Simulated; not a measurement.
Consider the following.

InAs (zinc blende, F-43m), a = b = c = 6.0256 Å, α = β = γ = 90.00°; the cell used has 2 atoms.

This is the LDA-relaxed structure.

**Question.** All from LDA in a plane-wave PAW code, unless another level is named. Estimate the electronic character.

**Answer.** no gap, with almost no states at the Fermi level (zero-gap or semimetallic).

**Question.** What about the formation energy from the elements (no fitted shifts)?

**Answer.** -0.21 eV/atom.

Symmetry was held in the LDA relaxation. The measured gap is 0.44 eV (E0, Γ; static lattice; as given in arXiv:2302.06325), which this level misses. The references are the lowest solids computed at this level, not always the standard phases. Spin–orbit coupling is left out wherever it is not named.

Potentials: the earlier of the program's two PAW sets. The files were generated under PBE; for other functionals the program regenerates the frozen cores, and for LDA and PBEsol the local potential too.
